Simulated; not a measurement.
**CH4Al (doublet): inputs that go wrong**

2 inputs are run for CH4Al (doublet) as typed; the log has to tell whether the result can be used and what must change.

Method: the settings change from run to run; program: unnamed code, Gaussian basis.

20 further runs of the same task are left out: 1 for a mislabelled method, 8 that didn't finish, 11 set aside as unsound or not needed.

## Step 1: The system

The geometry is a PBE0/def2-TZVP stationary point (not a proven minimum).

6 atoms, charge 0, spin multiplicity 2.

Atoms are counted from 1 here; the program's logs count them from 0.

Bond lengths: Al1–C2 1.965 Å, Al1–H3 1.609 Å, C2–H4 1.091 Å, C2–H5 1.096 Å, C2–H6 1.096 Å. Angles: C2–Al1–H3 117.6°, Al1–C2–H4 114.3°, Al1–C2–H5 109.3°, Al1–C2–H6 109.3°, H4–C2–H5 108.3°, H4–C2–H6 108.3°, H5–C2–H6 106.9°.

Geometry (Å):

```xyz
6
charge 0, multiplicity 2
Al    0.00000   -0.10022    0.69054
C     0.00000    0.08259   -1.26630
H     0.00000    1.25080    1.56498
H     0.00000   -0.86522   -1.80622
H     0.88071    0.65660   -1.57720
H    -0.88071    0.65660   -1.57720
```

## Step 2: Input 1

in.yaml

```yaml
crystal:
  periodic: [false, false, false]
  atoms:
    - {symbol: Al, position_ang: [0.000000, -0.100225, 0.690538]}
    - {symbol: C, position_ang: [0.000000, 0.082589, -1.266301]}
    - {symbol: H, position_ang: [0.000000, 1.250798, 1.564976]}
    - {symbol: H, position_ang: [0.000000, -0.865219, -1.806220]}
    - {symbol: H, position_ang: [0.880712, 0.656598, -1.577205]}
    - {symbol: H, position_ang: [-0.880712, 0.656598, -1.577205]}
basis:
  gaussian: {orbitals: "6-31G*"}
magnetization: {spin_polarized: false, initial_magnetization: 1}
correlation: {method: fic_mrcisd_q, electrons: outside_noble_gas, active_space: {window: {electrons: 3, orbitals: 3}, states: [{multiplicity: 2, irrep: E1u, weights: [1]}]}}
scf: {lower_state_search: light}
```

Run with:

```
$ dft run in.yaml --threads 1 --pin off --events-out ev --progress --plain --max-ram 2393MiB
```

Log:

```text
Functional definition: HF
  name "HF"
  cite "Fock, Z. Phys. 61, 126 (1930) doi:10.1007/BF01340294"
  parent pbe
  exchange = exact_x
  correlation = 0
the irreps are read with x along [-0.000, 1.000, 0.000], y along [0.000, 0.000, -1.000] and z along [-1.000, -0.000, -0.000] of the geometry given
807 factors; integrals over basis functions are off by at most 1.9e-7 eV
mean field evaluation 1: about -7673.3937 eV, gradient 2.1e1 eV
mean field evaluation 2: about -7673.4126 eV, gradient 2.1e1 eV
mean field evaluation 4: about -7675.0533 eV, gradient 2.1e0 eV
mean field evaluation 8: about -7675.0905 eV, gradient 7.3e-4 eV
mean field -7675.09045669 eV, -282.0543719201 hartree, gradient 9.9e-6 eV, S^2 0.750000; 0 other end points of the search recorded, 0 dependent functions left out
reference -7675.09045669 eV, -282.0543719201 hartree; 12, 11 occupied and 30, 31 virtual orbitals, 807 factors
Error: the irrep E1u is not accepted for these orbitals, which take A', A'', or 1 to 2
```

Run time: 0.3 s. Hardware: 1 thread of Arm Neoverse V2, shared host.

What is wrong: The run stopped with an error. The symmetry label isn't in the molecule's group. Fix: name an irrep that the log lists.

## Step 3: Input 2

in.yaml

```yaml
crystal:
  periodic: [false, false, false]
  atoms:
    - {symbol: Al, position_ang: [0.000000, -0.100225, 0.690538]}
    - {symbol: C, position_ang: [0.000000, 0.082589, -1.266301]}
    - {symbol: H, position_ang: [0.000000, 1.250798, 1.564976]}
    - {symbol: H, position_ang: [0.000000, -0.865219, -1.806220]}
    - {symbol: H, position_ang: [0.880712, 0.656598, -1.577205]}
    - {symbol: H, position_ang: [-0.880712, 0.656598, -1.577205]}
basis:
  gaussian: {orbitals: cc-pVDZ}
magnetization: {spin_polarized: false, initial_magnetization: 1}
correlation: {method: mrci, electrons: all}
output: {forces: true}
```

The command is unchanged.

Log:

```text
Error: YAML parse error: error: line 13 column 23: unknown variant `mrci`, expected one of mp2, rpa, ccsd, ccsd_t, bccd, bccd_t, ccsdt, ccsdt_q, ccsdt_q_b, ccsdtq, fci, sc_nevpt2, fic_nevpt4_sd, fic_mrcisd_q, fic_mrcisd_q_relaxed
  --> <input>:13:23
   |
11 |   gaussian: {orbitals: cc-pVDZ}
12 | magnetization: {spin_polarized: false, initial_magnetization: 1}
13 | correlation: {method: mrci, electrons: all}
   |                       ^ unknown variant `mrci`, expected one of mp2, rpa, ccsd, ccsd_t, bccd, bccd_t, ccsdt, ccsdt_q, ccsdt_q_b, ccsdtq, fci, sc_nevpt2, fic_nevpt4_sd, fic_mrcisd_q, fic_mrcisd_q_relaxed
14 | output: {forces: true}
   |
```

Wall time 0.03 s (1 thread of Arm Neoverse V2, shared host).

**Diagnosis.** The run was refused. The method's name isn't one that the program knows. Cure: name one from the list in the message.

## Step 4: How the runs ended

| input | level | ended | cause | time |
| --- | --- | --- | --- | --- |
| 1 | MRCISD+Q(3,3)/6-31G* | stopped by an error | the symmetry label isn't in the molecule's group | 0.3 s |
| 2 | 'mrci'/cc-pVDZ | refused | the method's name isn't one that the program knows | 0.03 s |

1 stopped by an error, 1 refused.
